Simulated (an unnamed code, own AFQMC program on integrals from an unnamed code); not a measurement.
# BN (singlet): quantum Monte Carlo beside coupled cluster, cc-pVTZ

How near does AFQMC come to the top of the ladder for BN (singlet)?

Method: cc-pVTZ, frozen cores; program: unnamed code, Gaussian basis, and an in-house AFQMC program on its integrals; all values are calculated.

The runs, in order: PBE (unrestricted); r2SCAN (unrestricted); PBE0 (unrestricted); B3LYP (unrestricted); wB97M-V (unrestricted); B2PLYP (unrestricted); CCSD(T) on RHF; CCSDT(Q) on RHF; CCSD(T) on RHF; CCSD(T) on RHF; Phaseless AFQMC, CISD trial on RHF; Phaseless AFQMC, single-determinant trial on RHF; Free-projection AFQMC, CISD trial on RHF; UHF; CCSD(T) on UHF; CCSDT(Q) on UHF; Phaseless AFQMC, CISD trial on UHF; Phaseless AFQMC, single-determinant trial on UHF; Free-projection AFQMC, CISD trial on UHF.

**1. The system**

The geometry is a PBE0/def2-TZVP stationary point (not a proven minimum).

2 atoms, charge 0, spin multiplicity 1.

Atoms are counted from 1 here; the program's logs count them from 0.

Bond lengths: B1–N2 1.262 Å.

**2. PBE (unrestricted)**

The input, in.yaml:

```yaml
crystal:
  periodic: [false, false, false]
  atoms:
    - {symbol: B, position_ang: [0.000000, 0.000000, 0.000000]}
    - {symbol: N, position_ang: [0.000000, 0.000000, 1.261538]}
basis:
  gaussian: {orbitals: cc-pVTZ}
magnetization: {spin_polarized: true, initial_magnetization: 0}
hamiltonian: {xc: {name: PBE}}
output: {orbitals: {seedname: orbitals}}
```

Launch:

```sh
> dft run in.yaml --threads 1 --pin off --events-out ev --progress --plain --max-ram 1843MiB
```

The program printed:

```text
Functional definition: PBE
  name "PBE"
  cite "Perdew, Burke & Ernzerhof, Phys. Rev. Lett. 77, 3865 (1996) doi:10.1103/PhysRevLett.77.3865"
  parent pbe
  parameter kappa = 0.804
  parameter beta = 0.06672455060314922
  exchange = pbe_x(kappa = kappa, mu = beta*pi^2/3)
  correlation = pbe_c(beta = beta)
387 factors; their error is unknown
mean field evaluation 1: about -2140.9729 eV, gradient 6.1e1 eV
mean field evaluation 2: about -2012.5198 eV, gradient 1.3e2 eV
mean field evaluation 4: about -2147.7597 eV, gradient 4.6e1 eV
mean field evaluation 8: about -2158.3504 eV, gradient 2.9e-1 eV
mean field evaluation 16: about -2158.3435 eV, gradient 1.8e-4 eV
mean field evaluation 32: about -2158.5628 eV, gradient 2.1e-1 eV
mean field evaluation 64: about -2158.4733 eV, gradient 2.8e-2 eV
mean field evaluation 96: about -2151.5832 eV, gradient 2.1e1 eV
mean field evaluation 128: about -2154.2310 eV, gradient 1.1e-1 eV
mean field evaluation 160: about -2158.4646 eV, gradient 2.6e-3 eV
mean field evaluation 192: about -2151.9678 eV, gradient 1.9e1 eV
mean field evaluation 224: about -2158.5435 eV, gradient 7.1e-1 eV
mean field evaluation 256: about -2158.3800 eV, gradient 3.8e0 eV
mean field -2158.57025626 eV, -79.3259937861 hartree, gradient 1.4e-5 eV, S^2 0.699749; 22 other end points of the search recorded, 0 dependent functions left out
reference -2158.57028241 eV, -79.3259947470 hartree; 6, 6 occupied and 54, 54 virtual orbitals, 387 factors
Total energy: -2158.57028241 eV, -79.3259947470 hartree
```

It took 8 s on 1 thread of Arm Neoverse V2, shared host.

From the report: ⟨S²⟩ of the determinant 0.700 (pure singlet: 0.00). The determinant is far from a pure spin state, so its energy mixes those of several spin states (harmless only where they are near-degenerate, as at dissociation).

**3. r2SCAN (unrestricted)**

Changes to in.yaml since step 2:

```diff
@@ -8,3 +8,2 @@
 magnetization: {spin_polarized: true, initial_magnetization: 0}
-hamiltonian: {xc: {name: PBE}}
-output: {orbitals: {seedname: orbitals}}
+hamiltonian: {xc: {name: r2SCAN}}
```

Launched as before.

The program printed, shortened:

```text
Functional definition: r2SCAN
  name "r2SCAN"
  cite "Furness, Kaplan, Ning, Perdew & Sun, J. Phys. Chem. Lett. 11, 8208 (2020) doi:10.1021/acs.jpclett.0c02405"
  cite "Furness, Kaplan, Ning, Perdew & Sun, J. Phys. Chem. Lett. 11, 9248 (2020) doi:10.1021/acs.jpclett.0c03077"
  parent r2scan
[...]
387 factors; their error is unknown
[...]
mean field -2160.17787906 eV, -79.3850728343 hartree, gradient 4.3e-6 eV, S^2 1.005792; 19 other end points of the search recorded, 0 dependent functions left out
reference -2160.17788843 eV, -79.3850731785 hartree; 6, 6 occupied and 54, 54 virtual orbitals, 387 factors
Total energy: -2160.17788843 eV, -79.3850731785 hartree
```

It took 16 s on 1 thread of Arm Neoverse V2, shared host.

From the report: ⟨S²⟩ of the determinant 1.006 (pure singlet: 0.00). The determinant is far from a pure spin state, so its energy mixes those of several spin states (harmless only where they are near-degenerate, as at dissociation).

**4. PBE0 (unrestricted)**

Changes to in.yaml since step 3:

```diff
@@ -8,2 +8,3 @@
 magnetization: {spin_polarized: true, initial_magnetization: 0}
-hamiltonian: {xc: {name: r2SCAN}}
+hamiltonian: {xc: {name: PBE0}}
+output: {orbitals: {seedname: orbitals}}
```

The command is unchanged.

The program printed, shortened:

```text
Functional definition: PBE0
  name "PBE0"
  cite "Adamo & Barone, J. Chem. Phys. 110, 6158 (1999) doi:10.1063/1.478522"
  cite "Perdew, Burke & Ernzerhof, Phys. Rev. Lett. 77, 3865 (1996) doi:10.1103/PhysRevLett.77.3865"
  parent pbe
[...]
390 factors; their error is unknown
[...]
mean field -2158.57600294 eV, -79.3262049728 hartree, gradient 2.1e-6 eV, S^2 1.017873; 9 other end points of the search recorded, 0 dependent functions left out
reference -2158.57602259 eV, -79.3262056948 hartree; 6, 6 occupied and 54, 54 virtual orbitals, 390 factors
Total energy: -2158.57602259 eV, -79.3262056948 hartree
```

Run time: 3.9 s. Hardware: 1 thread of Arm Neoverse V2, shared host.

From the report: ⟨S²⟩ of the determinant 1.018 (pure singlet: 0.00). The determinant is far from a pure spin state, so its energy mixes those of several spin states (harmless only where they are near-degenerate, as at dissociation).

**5. B3LYP (unrestricted)**

Changes to in.yaml since step 4:

```diff
@@ -8,3 +8,2 @@
 magnetization: {spin_polarized: true, initial_magnetization: 0}
-hamiltonian: {xc: {name: PBE0}}
-output: {orbitals: {seedname: orbitals}}
+hamiltonian: {xc: {name: B3LYP}}
```

Same command.

The program printed, shortened:

```text
Functional definition: B3LYP
  name "B3LYP"
  cite "Stephens, Devlin, Chabalowski & Frisch, J. Phys. Chem. 98, 11623 (1994) doi:10.1021/j100096a001"
  cite "Becke, Phys. Rev. A 38, 3098 (1988) doi:10.1103/PhysRevA.38.3098"
  cite "Lee, Yang & Parr, Phys. Rev. B 37, 785 (1988) doi:10.1103/PhysRevB.37.785"
  cite "Vosko, Wilk & Nusair, Can. J. Phys. 58, 1200 (1980) doi:10.1139/p80-159"
[...]
387 factors; their error is unknown
[...]
mean field -2161.48291224 eV, -79.4330319191 hartree, gradient 3.0e-6 eV, S^2 1.012398; 8 other end points of the search recorded, 0 dependent functions left out
reference -2161.48307982 eV, -79.4330380775 hartree; 6, 6 occupied and 54, 54 virtual orbitals, 387 factors
Total energy: -2161.48307982 eV, -79.4330380775 hartree
```

Run time: 4.1 s. Hardware: 1 thread of Arm Neoverse V2, shared host.

From the report: ⟨S²⟩ of the determinant 1.012 (pure singlet: 0.00). The determinant is far from a pure spin state, so its energy mixes those of several spin states (harmless only where they are near-degenerate, as at dissociation).

**6. wB97M-V (unrestricted)**

Changes to in.yaml since step 5:

```diff
@@ -8,2 +8,3 @@
 magnetization: {spin_polarized: true, initial_magnetization: 0}
-hamiltonian: {xc: {name: B3LYP}}
+hamiltonian: {xc: {name: wB97M-V}}
+output: {orbitals: {seedname: orbitals}}
```

Same command.

The program printed, shortened:

```text
Functional definition: wB97M-V
  name "wB97M-V"
  cite "Mardirossian & Head-Gordon, J. Chem. Phys. 144, 214110 (2016) doi:10.1063/1.4952647"
  cite "Becke, J. Chem. Phys. 107, 8554 (1997) doi:10.1063/1.475007"
  cite "Vydrov & Van Voorhis, J. Chem. Phys. 133, 244103 (2010) doi:10.1063/1.3521275"
  # Of w^i u^j: cxij and so on, Table III.
[...]
  gx(w, u) = 1 - cx + cx01*u + cx10*w
  gss(w, u) = css00 + css04*u^4 + css10*w + css20*w^2 + css43*w^4*u^3
  gos(w, u) = cos00 + cos10*w + (cos20 + cos21*u)*w^2 + (cos60 + cos61*u)*w^6
[...]
      + integral(e_c_pw_mod_opposite_spin*gos(b97_w_opposite, b97_u_opposite)) + vv10(b, c)
387 factors; their error is unknown
66 factors; integrals over basis functions are off by at most 1.6e-4 eV
[...]
mean field -2160.57345009 eV, -79.3996098015 hartree, gradient 5.2e-6 eV, S^2 1.013738; 8 other end points of the search recorded, 0 dependent functions left out
reference -2160.57347946 eV, -79.3996108809 hartree; 6, 6 occupied and 54, 54 virtual orbitals, 387 factors
Total energy: -2160.57347946 eV, -79.3996108809 hartree
```

Wall time 18 s (1 thread of Arm Neoverse V2, shared host).

From the report: ⟨S²⟩ of the determinant 1.014 (pure singlet: 0.00). The determinant is far from a pure spin state, so its energy mixes those of several spin states (harmless only where they are near-degenerate, as at dissociation).

**7. B2PLYP (unrestricted)**

Changes to in.yaml since step 6:

```diff
@@ -8,3 +8,3 @@
 magnetization: {spin_polarized: true, initial_magnetization: 0}
-hamiltonian: {xc: {name: wB97M-V}}
-output: {orbitals: {seedname: orbitals}}
+hamiltonian: {xc: {name: B2PLYP}}
+correlation: {electrons: outside_noble_gas}
```

The command is unchanged.

The program printed, shortened:

```text
Functional definition: B2PLYP
  name "B2PLYP"
  cite "Grimme, J. Chem. Phys. 124, 034108 (2006) doi:10.1063/1.2148954"
  cite "Becke, Phys. Rev. A 38, 3098 (1988) doi:10.1103/PhysRevA.38.3098"
  cite "Lee, Yang & Parr, Phys. Rev. B 37, 785 (1988) doi:10.1103/PhysRevB.37.785"
[...]
364 factors; integrals over basis functions are off by at most 1.5e-3 eV
[...]
mean field -2157.59536036 eV, -79.2901670226 hartree, gradient 1.7e-6 eV, S^2 1.027742; 12 other end points of the search recorded, 0 dependent functions left out
2 core orbitals not correlated: weight in the atoms' cores, before any rotation towards them, 1.000 or more for the frozen orbitals, at most 0.000 for the correlated occupied ones
reference -2157.59546528 eV, -79.2901708784 hartree; 4, 4 occupied and 54, 54 virtual orbitals, 364 factors
second order -7.34510347 eV of doubles, -0.00000000 eV of singles
Total energy: -2159.57864322 eV, -79.3630513233 hartree
```

Wall time 5.5 s (1 thread of Arm Neoverse V2, shared host).

From the report: ⟨S²⟩ of the determinant 1.028 (pure singlet: 0.00). The determinant is far from a pure spin state, so its energy mixes those of several spin states (harmless only where they are near-degenerate, as at dissociation).

**8. CCSD(T) on RHF**

The input, in.yaml:

```yaml
crystal:
  periodic: [false, false, false]
  atoms:
    - {symbol: B, position_ang: [0.000000, 0.000000, 0.000000]}
    - {symbol: N, position_ang: [0.000000, 0.000000, 1.261538]}
basis:
  gaussian: {orbitals: cc-pVTZ}
magnetization: {spin_polarized: false}
correlation: {method: ccsd_t, electrons: outside_noble_gas, hamiltonian_folder: ham}
```

The command is unchanged.

The program printed, shortened:

```text
Functional definition: HF
  name "HF"
  cite "Fock, Z. Phys. 61, 126 (1930) doi:10.1007/BF01340294"
  parent pbe
[...]
364 factors; integrals over basis functions are off by at most 1.5e-3 eV
[...]
mean field -2147.21080390 eV, -78.9085416115 hartree, gradient 2.2e-6 eV, S^2 0.000000; 12 other end points of the search recorded, 0 dependent functions left out; unrestricted orbitals would lower it
[...]
determinant -2147.21080390 eV, -78.9085416115 hartree, with singles and doubles -2156.12295490 eV, -79.2360571201 hartree
determinant -2147.18674766 eV, -78.9076575611 hartree, with singles and doubles -2156.17814209 eV, -79.2380852118 hartree
determinant -2146.27024594 eV, -78.8739767442 hartree, with singles and doubles -2153.09653844 eV, -79.1248383665 hartree
determinant -2147.21080390 eV, -78.9085416115 hartree, with singles and doubles -2156.11549137 eV, -79.2357828404 hartree
determinant -2147.18674766 eV, -78.9076575611 hartree, with singles and doubles -2156.05726130 eV, -79.2336429248 hartree
[...]
unrestricted determinant -2149.98428010 eV, -79.0104649819 hartree, S^2 1.1357
2 core orbitals not correlated: weight in the atoms' cores, before any rotation towards them, 1.000 or more for the frozen orbitals, at most 0.000 for the correlated occupied ones
reference -2147.18674766 eV, -78.9076575611 hartree; 4, 4 occupied and 54, 54 virtual orbitals, 364 factors
second order -9.13037893 eV of doubles, -0.00000000 eV of singles
cycle   1  -8.87051809 eV  change   -4.4e-6 eV  update   2.0e-6
perturbative correction -0.92862247 eV, -0.0341262463 hartree
Total energy: -2156.98588822 eV, -79.2677693346 hartree
```

Wall time 2.7 s (1 thread of Arm Neoverse V2, shared host).

From the report: correlation -9.7991 eV; T1 0.081; largest double amplitude 0.22.

This run also writes the integrals to the folder ham.

**9. CCSDT(Q) on RHF**

Changes to in.yaml since step 8:

```diff
@@ -8,2 +8,2 @@
 magnetization: {spin_polarized: false}
-correlation: {method: ccsd_t, electrons: outside_noble_gas, hamiltonian_folder: ham}
+correlation: {method: ccsdt_q, electrons: outside_noble_gas}
```

Launched as before.

The program printed, shortened:

```text
Functional definition: HF
  name "HF"
  cite "Fock, Z. Phys. 61, 126 (1930) doi:10.1007/BF01340294"
  parent pbe
[...]
698 factors; integrals over basis functions are off by at most 2.2e-7 eV
[...]
mean field -2147.21081611 eV, -78.9085420603 hartree, gradient 1.7e-6 eV, S^2 0.000000; 12 other end points of the search recorded, 0 dependent functions left out; unrestricted orbitals would lower it
[...]
determinant -2147.21081611 eV, -78.9085420603 hartree, with singles and doubles -2156.12298813 eV, -79.2360583413 hartree
determinant -2147.18676032 eV, -78.9076580261 hartree, with singles and doubles -2156.17816563 eV, -79.2380860768 hartree
determinant -2146.27025717 eV, -78.8739771567 hartree, with singles and doubles -2153.09656885 eV, -79.1248394840 hartree
determinant -2147.21081611 eV, -78.9085420603 hartree, with singles and doubles -2156.11550625 eV, -79.2357833873 hartree
determinant -2147.18676032 eV, -78.9076580261 hartree, with singles and doubles -2156.05727669 eV, -79.2336434903 hartree
[...]
unrestricted determinant -2149.98429532 eV, -79.0104655413 hartree, S^2 1.1357
2 core orbitals not correlated: weight in the atoms' cores, before any rotation towards them, 1.000 or more for the frozen orbitals, at most 0.000 for the correlated occupied ones
reference -2147.18676032 eV, -78.9076580261 hartree; 4, 4 occupied and 54, 54 virtual orbitals, 698 factors
second order -9.13039296 eV of doubles, -0.00000000 eV of singles
cycle   1  -7.78779256 eV  change     1.3e0 eV  update   2.5e-1
[...]
cycle  23  -9.70099354 eV  change   -1.2e-7 eV  update   2.0e-7
perturbative correction -0.13495323 eV, -0.0049594399 hartree
Total energy: -2157.02270709 eV, -79.2691224029 hartree
```

Wall time 19 s (1 thread of Arm Neoverse V2, shared host); peak memory 0.34 GiB.

From the report: correlation -9.8359 eV; T1 0.091; largest double amplitude 0.33.

**10. CCSD(T) on RHF**

Changes to in.yaml since step 9:

```diff
@@ -6,4 +6,4 @@
 basis:
-  gaussian: {orbitals: cc-pVTZ}
+  gaussian: {orbitals: def2-TZVPP}
 magnetization: {spin_polarized: false}
-correlation: {method: ccsdt_q, electrons: outside_noble_gas}
+correlation: {method: ccsd_t, electrons: outside_noble_gas}
```

Launched as before.

The program printed, shortened:

```text
Functional definition: HF
  name "HF"
  cite "Fock, Z. Phys. 61, 126 (1930) doi:10.1007/BF01340294"
  parent pbe
[...]
395 factors; integrals over basis functions are off by at most 1.2e-3 eV
[...]
mean field -2147.28650890 eV, -78.9113237189 hartree, gradient 2.6e-6 eV, S^2 0.000000; 12 other end points of the search recorded, 0 dependent functions left out; unrestricted orbitals would lower it
[...]
determinant -2147.28650890 eV, -78.9113237189 hartree, with singles and doubles -2156.16805187 eV, -79.2377144031 hartree
determinant -2147.26184256 eV, -78.9104172478 hartree, with singles and doubles -2156.22350559 eV, -79.2397522895 hartree
determinant -2146.35478779 eV, -78.8770835998 hartree, with singles and doubles -2153.15020081 eV, -79.1268104223 hartree
determinant -2147.28650890 eV, -78.9113237189 hartree, with singles and doubles -2156.16775865 eV, -79.2377036273 hartree
determinant -2147.26184256 eV, -78.9104172478 hartree, with singles and doubles -2156.10807405 eV, -79.2355102589 hartree
[...]
unrestricted determinant -2150.06984180 eV, -79.0136093163 hartree, S^2 1.1361
2 core orbitals not correlated: weight in the atoms' cores, before any rotation towards them, 1.000 or more for the frozen orbitals, at most 0.000 for the correlated occupied ones
reference -2147.26184256 eV, -78.9104172478 hartree; 4, 4 occupied and 56, 56 virtual orbitals, 395 factors
second order -9.09240837 eV of doubles, -0.00000000 eV of singles
cycle   1  -8.84623539 eV  change   -3.9e-6 eV  update   2.1e-6
perturbative correction -0.92835725 eV, -0.0341164997 hartree
Total energy: -2157.03643520 eV, -79.2696269019 hartree
```

It took 2.4 s on 1 thread of Arm Neoverse V2, shared host.

From the report: correlation -9.7746 eV; T1 0.082; largest double amplitude 0.22.

**11. CCSD(T) on RHF**

Changes to in.yaml since step 10:

```diff
@@ -6,3 +6,3 @@
 basis:
-  gaussian: {orbitals: def2-TZVPP}
+  gaussian: {orbitals: "def2-QZVPP.json"}
 magnetization: {spin_polarized: false}
```

Launched as before.

The program printed, shortened:

```text
Functional definition: HF
  name "HF"
  cite "Fock, Z. Phys. 61, 126 (1930) doi:10.1007/BF01340294"
  parent pbe
[...]
708 factors; integrals over basis functions are off by at most 9.6e-4 eV
[...]
mean field -2147.37966326 eV, -78.9147470785 hartree, gradient 2.0e-6 eV, S^2 0.000000; 12 other end points of the search recorded, 0 dependent functions left out; unrestricted orbitals would lower it
[...]
determinant -2147.37966326 eV, -78.9147470785 hartree, with singles and doubles -2156.73810716 eV, -79.2586635486 hartree
determinant -2147.35376840 eV, -78.9137954600 hartree, with singles and doubles -2156.79556775 eV, -79.2607751862 hartree
determinant -2146.45329889 eV, -78.8807038158 hartree, with singles and doubles -2153.69944763 eV, -79.1469948705 hartree
determinant -2147.37966326 eV, -78.9147470785 hartree, with singles and doubles -2156.62840439 eV, -79.2546320462 hartree
determinant -2147.35376840 eV, -78.9137954600 hartree, with singles and doubles -2156.56890883 eV, -79.2524456244 hartree
[...]
unrestricted determinant -2150.16739005 eV, -79.0171941485 hartree, S^2 1.1355
2 core orbitals not correlated: weight in the atoms' cores, before any rotation towards them, 1.000 or more for the frozen orbitals, at most 0.000 for the correlated occupied ones
reference -2147.35376840 eV, -78.9137954600 hartree; 4, 4 occupied and 108, 108 virtual orbitals, 708 factors
second order -9.58819798 eV of doubles, -0.00000000 eV of singles
cycle   1  -9.21514619 eV  change   -5.8e-6 eV  update   2.5e-6
perturbative correction -0.96178991 eV, -0.0353451272 hartree
Total energy: -2157.53070450 eV, -79.2877909634 hartree
```

Wall time 13 s (1 thread of Arm Neoverse V2, shared host); peak memory 0.47 GiB.

From the report: correlation -10.1769 eV; T1 0.079; largest double amplitude 0.21.

**12. Phaseless AFQMC, CISD trial on RHF**

It reads the integrals that the CCSD(T) run on this determinant wrote.

Launch:

```sh
> afqmc ham --method phaseless --trial cisd --walkers 60 --populations 1 --least-time 40 --time-step 0.005 --steps-per-block 50 --equilibration-blocks 28 --max-blocks 300 --target-error 0.00034 --factor-cut 1e-05 --seed 3963 --release-times 0.24,0.51,0.99,1.62,2.4 --release-step 0.03 --release-every 4 --taylor-order 6
```

The program printed:

```text
orbitals 58  electrons 4 4  factors 364 of 364
reference energy -78.90765756 Eh
CCSD correlation -0.32598558 Eh in 14 cycles, weight of the determinant in the CISD state 0.7652
energy of the start -79.233643 Eh
 block  time / (1/Eh)  mean weight  energy / Eh
     1     0.250  1.0041  -79.233040
     2     0.500  1.0028  -79.240898
     3     0.750  0.9995  -79.239773
     4     1.000  0.9980  -79.250766
     5     1.250  0.9986  -79.252844
     6     1.500  0.9998  -79.250619
     7     1.750  0.9999  -79.258421
     8     2.000  1.0000  -79.258406
     9     2.250  1.0000  -79.244320
    10     2.500  1.0003  -79.257916
    17     4.250  0.9989  -79.250291
    25     6.250  1.0002  -79.264689
    33     8.250  0.9978  -79.236341
    41    10.250  1.0013  -79.297586
    49    12.250  0.9997  -79.262729
    57    14.250  0.9980  -79.240069
    65    16.250  1.0015  -79.305252
    73    18.250  0.9987  -79.279887
    81    20.250  0.9987  -79.235135
    89    22.250  0.9986  -79.345844
    97    24.250  0.9979  -79.255493
   105    26.250  1.0012  -79.261565
   113    28.250  1.0048  -79.246262
   121    30.250  0.9861  -79.263614
   129    32.250  0.9991  -79.264285
   137    34.250  0.9997  -79.267153
   145    36.250  1.0025  -79.269311
   153    38.250  1.0010  -79.290506
   161    40.250  0.9972  -79.255443
   169    42.250  0.9999  -79.284757
   177    44.250  1.0003  -79.253024
   185    46.250  1.0003  -79.290043
   193    48.250  0.9992  -79.252642
   201    50.250  0.9985  -79.259394
   209    52.250  1.0008  -79.262517
   217    54.250  1.0011  -79.265906
   225    56.250  0.9985  -79.277055
   233    58.250  0.9978  -79.246323
   241    60.250  1.0005  -79.242727
   249    62.250  1.0006  -79.253912
   257    64.250  0.9986  -79.257177
   265    66.250  1.0007  -79.247525
   273    68.250  0.9956  -79.247885
   281    70.250  1.0011  -79.263153
   289    72.250  0.9981  -79.255416
   297    74.250  0.9983  -79.274778
   305    76.250  1.0009  -79.246742
   313    78.250  1.0027  -79.308856
   321    80.250  1.0002  -79.242089
blocks merged  error / Eh  count
     1  0.001267  300
     2  0.001534  150
     4  0.001681  75
     8  0.001745  37
    16  0.001524  18
    32  0.001607  9
released: time / (1/Eh)  energy / Eh  error  mean overlap
  0.24  -79.262440  0.001752  0.9889
  0.51  -79.261949  0.001469  0.9915
  0.99  -79.263008  0.002482  1.0008
  1.62  -79.264339  0.003749  0.9830
  2.40  -79.269167  0.004187  0.9641
energy -79.262452 +/- 0.001745 Eh
```

Energy -2156.8412 ± 0.0475 eV. The run doesn't count as converged. Caveats: constraint bias not in the error; error above the target.

[end of part 1 of 2]
